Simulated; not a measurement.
# BSi+ (quintet): correlated methods under varied settings

Aim: run BSi+ (quintet) at one geometry under a spread of methods and options, and see what each costs and gives.

Method: the settings change from run to run; program: unnamed code, Gaussian basis.

10 further runs of the same task are left out: 3 that didn't finish, 7 set aside as unsound or not needed. Runs told in other sessions of the task aren't counted.

## (1) The system

The geometry is a PBE0/def2-TZVP stationary point (not a proven minimum) of the parent state, kept for this charge and spin.

2 atoms, charge 1, spin multiplicity 5.

Atoms are counted from 1 here; the program's logs count them from 0.

Bond lengths: Si1–B2 2.095 Å.

## (2) CASCI(4,8)/def2-SVP

File in.yaml:

```yaml
crystal:
  periodic: [false, false, false]
  atoms:
    - {symbol: Si, position_ang: [0.000000, 0.000000, 0.000000]}
    - {symbol: B, position_ang: [0.000000, 0.000000, 2.094900]}
basis:
  gaussian: {orbitals: def2-SVP}
total_charge: 1
magnetization: {spin_polarized: false, initial_magnetization: 4}
correlation: {active_space: {window: {electrons: 4, orbitals: 8}, fixed_orbitals: true}}
output: {forces: true}
```

Launch:

```console
dft run in.yaml --threads 1 --pin off --events-out ev --progress --plain --max-ram 2393MiB
```

Log:

```text
Functional definition: HF
  name "HF"
  cite "Fock, Z. Phys. 61, 126 (1930) doi:10.1007/BF01340294"
  parent pbe
  exchange = exact_x
  correlation = 0
310 factors; integrals over basis functions are off by at most 1.4e-3 eV
mean field evaluation 1: about -8516.0185 eV, gradient 7.1e0 eV
mean field evaluation 2: about -8516.0354 eV, gradient 7.1e0 eV
mean field evaluation 4: about -8516.8673 eV, gradient 2.0e0 eV
mean field evaluation 8: about -8516.9410 eV, gradient 3.9e-1 eV
mean field evaluation 16: about -8516.9576 eV, gradient 2.4e-6 eV
mean field evaluation 32: about -8516.8054 eV, gradient 1.5e0 eV
mean field evaluation 64: about -8516.9573 eV, gradient 8.6e-2 eV
mean field -8516.95763638 eV, -312.9924201356 hartree, gradient 2.4e-6 eV, S^2 6.000000; 6 other end points of the search recorded, 0 dependent functions left out
reference -8516.95763638 eV, -312.9924201356 hartree; 11, 7 occupied and 21, 25 virtual orbitals, 310 factors
state -8517.34538854 eV, -313.0066697646 hartree
the calculation of the forces begins
Total energy: -8517.34538854 eV, -313.0066697646 hartree
Atom 0 at     0.000000     0.000000     0.000000 Å, force    -0.000000    -0.000000     4.166840 eV/Å
Atom 1 at     0.000000     0.000000     2.094900 Å, force     0.000000    -0.000000    -4.166840 eV/Å
Dipole moment:    -0.000000     0.000000     0.029850 e Å
```

It took 0.49 s on 1 thread of Arm Neoverse V2, shared host.

From the report: 24 determinants; active occupations 1.00, 0.99, 0.97, 0.97, 0.03, 0.03, 0.01, 0.00.

## (3) MP2 on ROHF/6-31G

File in.yaml:

```yaml
crystal:
  periodic: [false, false, false]
  atoms:
    - {symbol: Si, position_ang: [0.000000, 0.000000, 0.000000]}
    - {symbol: B, position_ang: [0.000000, 0.000000, 2.094900]}
basis:
  gaussian: {orbitals: 6-31G}
total_charge: 1
magnetization: {spin_polarized: false, initial_magnetization: 4}
correlation: {method: mp2, electrons: valence}
scf: {lower_state_search: off}
output: {forces: true}
```

The command is unchanged.

Log, shortened:

```text
Functional definition: HF
  name "HF"
  cite "Fock, Z. Phys. 61, 126 (1930) doi:10.1007/BF01340294"
  parent pbe
[...]
266 factors; integrals over basis functions are off by at most 9.8e-5 eV
[...]
mean field -8519.36978543 eV, -313.0810649783 hartree, gradient 8.9e-6 eV, S^2 6.000000; 0 other end points of the search recorded, 0 dependent functions left out
6 core orbitals not correlated: weight in the atoms' cores, before any rotation towards them, 1.000 or more for the frozen orbitals, at most 0.000 for the correlated occupied ones
reference -8519.36978543 eV, -313.0810649783 hartree; 5, 1 occupied and 11, 15 virtual orbitals, 266 factors
second order -1.33707165 eV of doubles, -0.00868675 eV of singles
[...]
Total energy: -8520.71554384 eV, -313.1305206876 hartree
Atom 0 at     0.000000     0.000000     0.000000 Å, force     0.000000     0.000000     3.644292 eV/Å
Atom 1 at     0.000000     0.000000     2.094900 Å, force    -0.000000     0.000000    -3.644292 eV/Å
Dipole moment:     0.000000    -0.000000    -0.064459 e Å
Checks for a lower state left out: starts, cluster_reference, orbital_swaps, neighbouring_geometries, increment
```

It took 0.24 s on 1 thread of Arm Neoverse V2, shared host.

## (4) BCCD on ROHF/cc-pVDZ

File in.yaml:

```yaml
crystal:
  periodic: [false, false, false]
  atoms:
    - {symbol: Si, position_ang: [0.000000, 0.000000, 0.000000]}
    - {symbol: B, position_ang: [0.000000, 0.000000, 2.094900]}
basis:
  gaussian: {orbitals: cc-pVDZ}
total_charge: 1
magnetization: {spin_polarized: false, initial_magnetization: 4}
correlation: {method: bccd, electrons: outside_noble_gas, diis_vectors: 1}
```

Launched as before.

Log, shortened:

```text
Functional definition: HF
  name "HF"
  cite "Fock, Z. Phys. 61, 126 (1930) doi:10.1007/BF01340294"
  parent pbe
[...]
318 factors; integrals over basis functions are off by at most 8.4e-4 eV
[...]
mean field -8520.19660449 eV, -313.1114500184 hartree, gradient 8.0e-6 eV, S^2 6.000000; 11 other end points of the search recorded, 0 dependent functions left out
[...]
determinant -8520.19660449 eV, -313.1114500184 hartree, with singles and doubles -8523.10603178 eV, -313.2183694990 hartree
determinant -8518.67723793 eV, -313.0556143272 hartree, with singles and doubles -8520.81158381 eV, -313.1340500914 hartree
determinant -8517.27247794 eV, -313.0039903496 hartree, with singles and doubles -8520.14243561 eV, -313.1094593487 hartree
determinant -8517.25535484 eV, -313.0033610874 hartree, with singles and doubles -8520.14558234 eV, -313.1095749890 hartree
determinant -8516.95874356 eV, -312.9924608238 hartree, with singles and doubles -8520.30654087 eV, -313.1154901059 hartree
6 core orbitals not correlated: weight in the atoms' cores, before any rotation towards them, 1.000 or more for the frozen orbitals, at most 0.000 for the correlated occupied ones
reference -8520.19660449 eV, -313.1114500184 hartree; 5, 1 occupied and 21, 25 virtual orbitals, 318 factors
second order -2.16062278 eV of doubles, -0.01193930 eV of singles
cycle   1  -2.89884260 eV  change    1.1e-2 eV  update   3.6e-2
[...]
cycle  28  -2.88876168 eV  change    8.9e-7 eV  update   2.1e-6
Total energy: -8523.08536618 eV, -313.2176100523 hartree
```

Wall time 1.6 s (1 thread of Arm Neoverse V2, shared host).

From the report: correlation -2.8888 eV; largest double amplitude 0.11.

## (5) BCCD/6-31++G**

File in.yaml:

```yaml
crystal:
  periodic: [false, false, false]
  atoms:
    - {symbol: Si, position_ang: [0.000000, 0.000000, 0.000000]}
    - {symbol: B, position_ang: [0.000000, 0.000000, 2.094900]}
basis:
  gaussian: {orbitals: "6-31++G**", fitting: {mean_field: def2-universal-jkfit}}
total_charge: 1
magnetization: {spin_polarized: false, initial_magnetization: 4}
hamiltonian: {xc: {name: PBE}}
correlation: {method: bccd, electrons: valence}
scf: {omitted_lower_state_checks: [cluster_reference]}
```

The command is unchanged.

Log, shortened:

```text
Functional definition: PBE
  name "PBE"
  cite "Perdew, Burke & Ernzerhof, Phys. Rev. Lett. 77, 3865 (1996) doi:10.1103/PhysRevLett.77.3865"
  parent pbe
[...]
203 factors; integrals over basis functions are off by at most 7.6e-2 eV
[...]
mean field -8532.22537307 eV, -313.5534991101 hartree, gradient 4.5e-6 eV, S^2 6.000000; 0 other end points of the search recorded, 0 dependent functions left out
6 core orbitals not correlated: weight in the atoms' cores, before any rotation towards them, 1.000 or more for the frozen orbitals, at most 0.000 for the correlated occupied ones
reference -8519.14715419 eV, -313.0728834312 hartree; 5, 1 occupied and 31, 35 virtual orbitals, 203 factors
second order -2.75815580 eV of doubles, -0.21862923 eV of singles
cycle   1  -3.07658600 eV  change   -1.0e-1 eV  update   6.4e-2
[...]
cycle  12  -3.21539046 eV  change    1.2e-6 eV  update   4.2e-6
Total energy: -8522.36254465 eV, -313.1910468512 hartree
Checks for a lower state left out: cluster_reference
```

Wall time 1.2 s (1 thread of Arm Neoverse V2, shared host).

From the report: correlation -3.2154 eV; largest double amplitude 0.12.

## (6) HF (ROHF)/cc-pVDZ

File in.yaml:

```yaml
crystal:
  periodic: [false, false, false]
  atoms:
    - {symbol: Si, position_ang: [0.000000, 0.000000, 0.000000]}
    - {symbol: B, position_ang: [0.000000, 0.000000, 2.094900]}
basis:
  gaussian: {orbitals: cc-pVDZ, fitting: {mean_field: def2-universal-jkfit}}
total_charge: 1
magnetization: {spin_polarized: false, initial_magnetization: 4}
hamiltonian: {xc: hf}
output: {forces: true, orbitals: {seedname: orbitals}}
```

The command is unchanged.

Log, shortened:

```text
Functional definition: HF
  name "HF"
  cite "Fock, Z. Phys. 61, 126 (1930) doi:10.1007/BF01340294"
  parent pbe
[...]
203 factors; integrals over basis functions are off by at most 3.9e-2 eV
[...]
mean field -8520.19571285 eV, -313.1114172512 hartree, gradient 1.7e-5 eV, S^2 6.000000; 0 other end points of the search recorded, 0 dependent functions left out
[...]
reference -8520.19571285 eV, -313.1114172512 hartree; 11, 7 occupied and 21, 25 virtual orbitals, 203 factors
Total energy: -8520.19571285 eV, -313.1114172512 hartree
Atom 0 at     0.000000     0.000000     0.000000 Å, force    -0.000000     0.000000     3.952850 eV/Å
Atom 1 at     0.000000     0.000000     2.094900 Å, force     0.000000    -0.000000    -3.952850 eV/Å
Dipole moment:    -0.000000     0.000000     0.238082 e Å
```

It took 0.25 s on 1 thread of Arm Neoverse V2, shared host.

## (7) MRCISD+Q(6,8)/cc-pVDZ

File in.yaml:

```yaml
crystal:
  periodic: [false, false, false]
  atoms:
    - {symbol: Si, position_ang: [0.000000, 0.000000, 0.000000]}
    - {symbol: B, position_ang: [0.000000, 0.000000, 2.094900]}
basis:
  gaussian: {orbitals: cc-pVDZ}
total_charge: 1
magnetization: {spin_polarized: false, initial_magnetization: 4}
correlation: {method: fic_mrcisd_q, electrons: outside_noble_gas, active_space: {window: {electrons: 6, orbitals: 8}, states: [{multiplicity: 5, weights: [1, 1]}], root: 0}}
```

Launched as before.

Log, shortened:

```text
Functional definition: HF
  name "HF"
  cite "Fock, Z. Phys. 61, 126 (1930) doi:10.1007/BF01340294"
  parent pbe
[...]
578 factors; integrals over basis functions are off by at most 1.7e-7 eV
[...]
mean field -8520.19663542 eV, -313.1114511551 hartree, gradient 8.1e-6 eV, S^2 6.000000; 6 other end points of the search recorded, 0 dependent functions left out
reference -8520.19663542 eV, -313.1114511551 hartree; 11, 7 occupied and 21, 25 virtual orbitals, 578 factors
state -8521.91035500 eV, -313.1744291881 hartree
state -8519.36710610 eV, -313.0809665146 hartree
contracted CI cycle   1: correlation 0.00000000 eV, 0.0000000000 hartree, residual 7.28e0 eV
contracted CI cycle   2: correlation -1.35424782 eV, -0.0497676896 hartree, residual 1.51e0 eV
contracted CI cycle   3: correlation -1.40213328 eV, -0.0515274475 hartree, residual 2.79e-1 eV
[...]
contracted CI cycle   7: correlation -1.40388403 eV, -0.0515917866 hartree, residual 5.60e-4 eV
state -8521.91035500 eV, -313.1744291881 hartree; corrected -8523.37078885 eV, -313.2280991420 hartree
contracted CI cycle   1: correlation 0.00000000 eV, 0.0000000000 hartree, residual 7.33e0 eV
contracted CI cycle   2: correlation -1.41846801 eV, -0.0521277379 hartree, residual 1.54e0 eV
contracted CI cycle   3: correlation -1.46924178 eV, -0.0539936397 hartree, residual 2.79e-1 eV
contracted CI cycle   4: correlation -1.47101068 eV, -0.0540586454 hartree, residual 5.70e-2 eV
contracted CI cycle   5: correlation -1.47108465 eV, -0.0540613639 hartree, residual 1.30e-2 eV
contracted CI cycle   6: correlation -1.47108852 eV, -0.0540615061 hartree, residual 2.79e-3 eV
contracted CI cycle   7: correlation -1.47108870 eV, -0.0540615125 hartree, residual 6.17e-4 eV
state -8519.36710610 eV, -313.0809665146 hartree; corrected -8520.90295976 eV, -313.1374080958 hartree
Total energy: -8523.37078885 eV, -313.2280991420 hartree
```

Wall time 2.6 s (1 thread of Arm Neoverse V2, shared host).

From the report: 224 determinants; active occupations (of the averaged states) 1.94, 1.01, 0.99, 0.98, 0.52, 0.49, 0.03, 0.03.

## (8) CCSD on ROHF/6-31++G**

File in.yaml:

```yaml
crystal:
  periodic: [false, false, false]
  atoms:
    - {symbol: Si, position_ang: [0.000000, 0.000000, 0.000000]}
    - {symbol: B, position_ang: [0.000000, 0.000000, 2.094900]}
basis:
  gaussian: {orbitals: "6-31++G**"}
total_charge: 1
magnetization: {spin_polarized: false, initial_magnetization: 4}
correlation: {method: ccsd, electrons: all}
```

The command is unchanged.

Log, shortened:

```text
Functional definition: HF
  name "HF"
  cite "Fock, Z. Phys. 61, 126 (1930) doi:10.1007/BF01340294"
  parent pbe
[...]
356 factors; integrals over basis functions are off by at most 5.1e-4 eV
[...]
mean field -8519.70836577 eV, -313.0935075763 hartree, gradient 2.2e-6 eV, S^2 6.000000; 7 other end points of the search recorded, 0 dependent functions left out
[...]
determinant -8519.70836577 eV, -313.0935075763 hartree, with singles and doubles -8522.86617923 eV, -313.2095550804 hartree
determinant -8518.19738789 eV, -313.0379801636 hartree, with singles and doubles -8520.63632093 eV, -313.1276092994 hartree
determinant -8516.78930908 eV, -312.9862342216 hartree, with singles and doubles -8519.92807558 eV, -313.1015817630 hartree
determinant -8516.47936338 eV, -312.9748439272 hartree, with singles and doubles -8520.08365197 eV, -313.1072990899 hartree
reference -8519.70836577 eV, -313.0935075763 hartree; 11, 7 occupied and 31, 35 virtual orbitals, 356 factors
second order -2.45590112 eV of doubles, -0.01437888 eV of singles
cycle   1  -3.16626817 eV  change   -2.9e-1 eV  update   2.5e-2
[...]
cycle  10  -3.20716904 eV  change    9.8e-6 eV  update   7.2e-6
Total energy: -8522.91553481 eV, -313.2113688645 hartree
```

Wall time 2.5 s (1 thread of Arm Neoverse V2, shared host).

From the report: correlation -3.2072 eV; T1 0.049; largest double amplitude 0.12.

## (9) CCSDT on UHF/def2-SVP

File in.yaml:

```yaml
crystal:
  periodic: [false, false, false]
  atoms:
    - {symbol: Si, position_ang: [0.000000, 0.000000, 0.000000]}
    - {symbol: B, position_ang: [0.000000, 0.000000, 2.094900]}
basis:
  gaussian: {orbitals: def2-SVP}
total_charge: 1
magnetization: {spin_polarized: true, initial_magnetization: 4}
correlation: {method: ccsdt, electrons: outside_noble_gas}
```

The command is unchanged.

Log, shortened:

```text
Functional definition: HF
  name "HF"
  cite "Fock, Z. Phys. 61, 126 (1930) doi:10.1007/BF01340294"
  parent pbe
[...]
498 factors; integrals over basis functions are off by at most 1.4e-7 eV
[...]
mean field -8516.97292314 eV, -312.9929819137 hartree, gradient 3.0e-6 eV, S^2 6.001357; 10 other end points of the search recorded, 0 dependent functions left out
determinant -8516.97292314 eV, -312.9929819137 hartree, with singles and doubles -8519.83523267 eV, -313.0981698489 hartree
determinant -8515.60665695 eV, -312.9427725573 hartree, with singles and doubles -8517.59648846 eV, -313.0158975166 hartree
determinant -8514.59748382 eV, -312.9056861289 hartree, with singles and doubles -8516.90072711 eV, -312.9903287587 hartree
determinant -8513.78645616 eV, -312.8758814121 hartree, with singles and doubles -8517.06553306 eV, -312.9963852656 hartree
6 core orbitals not correlated: weight in the atoms' cores, before any rotation towards them, 1.000 or more for the frozen orbitals, at most 0.000 for the correlated occupied ones
reference -8516.97292314 eV, -312.9929819137 hartree; 5, 1 occupied and 21, 25 virtual orbitals, 498 factors
second order -2.13380406 eV of doubles, -0.00000000 eV of singles
cycle   1  -2.48727582 eV  change   -3.5e-1 eV  update   9.9e-2
[...]
cycle  17  -3.10456279 eV  change   -1.3e-7 eV  update   2.9e-7
Total energy: -8520.07748592 eV, -313.1070724918 hartree
```

It took 2.7 s on 1 thread of Arm Neoverse V2, shared host.

From the report: ⟨S²⟩ of the determinant 6.001 (pure quintet: 6.00); correlation -3.1046 eV; T1 0.082; largest double amplitude 0.14.

## (10) CISDT/cc-pVDZ

File in.yaml:

```yaml
crystal:
  periodic: [false, false, false]
  atoms:
    - {symbol: Si, position_ang: [0.000000, 0.000000, 0.000000]}
    - {symbol: B, position_ang: [0.000000, 0.000000, 2.094900]}
basis:
  gaussian: {orbitals: cc-pVDZ}
total_charge: 1
magnetization: {spin_polarized: false, initial_magnetization: 4}
correlation: {active_space: {ras: {orbitals: [1, 4, 21], electrons: 6, max_holes: 3, max_particles: 3}, fixed_orbitals: true}}
scf: {lower_state_search: light}
```

Same command.

Log:

```text
Functional definition: HF
  name "HF"
  cite "Fock, Z. Phys. 61, 126 (1930) doi:10.1007/BF01340294"
  parent pbe
  exchange = exact_x
  correlation = 0
318 factors; integrals over basis functions are off by at most 8.4e-4 eV
mean field evaluation 1: about -8519.1234 eV, gradient 6.9e0 eV
mean field evaluation 2: about -8519.3067 eV, gradient 6.9e0 eV
mean field evaluation 4: about -8520.1003 eV, gradient 2.0e0 eV
mean field evaluation 8: about -8520.1790 eV, gradient 3.9e-1 eV
mean field evaluation 16: about -8520.1966 eV, gradient 1.6e-6 eV
mean field evaluation 32: about -8520.1786 eV, gradient 3.0e-1 eV
mean field evaluation 64: about -8520.1966 eV, gradient 8.0e-6 eV
mean field -8520.19660449 eV, -313.1114500184 hartree, gradient 8.0e-6 eV, S^2 6.000000; 6 other end points of the search recorded, 0 dependent functions left out
reference -8520.19660449 eV, -313.1114500184 hartree; 11, 7 occupied and 21, 25 virtual orbitals, 318 factors
state -8523.31718963 eV, -313.2261294071 hartree
Total energy: -8523.31718963 eV, -313.2261294071 hartree
```

It took 2.2 s on 1 thread of Arm Neoverse V2, shared host.

From the report: 31,272 determinants.

## (11) All runs side by side

Where basis and cores are those of an earlier FCI/cc-pVDZ run (-8523.3659 eV), and the records show the same count of frozen orbitals and kind of state, the miss against it is given; a blank cell means that this couldn't be shown.

| level | correlated | functions | energy (eV) | from FCI (meV) | time |
| --- | --- | --- | --- | --- | --- |
| CASCI(4,8)/def2-SVP |  | 32 | -8517.3454 |  | 0.49 s |
| MP2 on ROHF/6-31G | valence | 22 | -8520.7155 |  | 0.24 s |
| BCCD on ROHF/cc-pVDZ | outside noble gas | 32 | -8523.0854 | 280.6 | 1.6 s |
| BCCD/6-31++G** (on PBE orbitals) | valence | 42 | -8522.3625 |  | 1.2 s |
| HF (ROHF)/cc-pVDZ |  | 32 | -8520.1957 | 3170.2 | 0.25 s |
| MRCISD+Q(6,8)/cc-pVDZ (lowest root of an average) | outside noble gas | 32 | -8523.3708 |  | 2.6 s |
| CCSD on ROHF/6-31++G** | all | 42 | -8522.9155 |  | 2.5 s |
| CCSDT on UHF/def2-SVP | outside noble gas | 32 | -8520.0775 |  | 2.7 s |
| CISDT/cc-pVDZ | valence | 32 | -8523.3172 |  | 2.2 s |

## (12) Outcome

```
quantity                         value
    runs                             9
quickest     MP2 on ROHF/6-31G, 0.24 s
 slowest  CCSDT on UHF/def2-SVP, 2.7 s
```

What this shows: Total energies in different bases, with other cores or another treatment of relativity can't be set against each other. CCSDT on UHF/def2-SVP took 11 times as long as MP2 on ROHF/6-31G; the jobs differ in more than the method. Hartree-Fock, CASSCF and CASCI lack dynamic correlation by design.
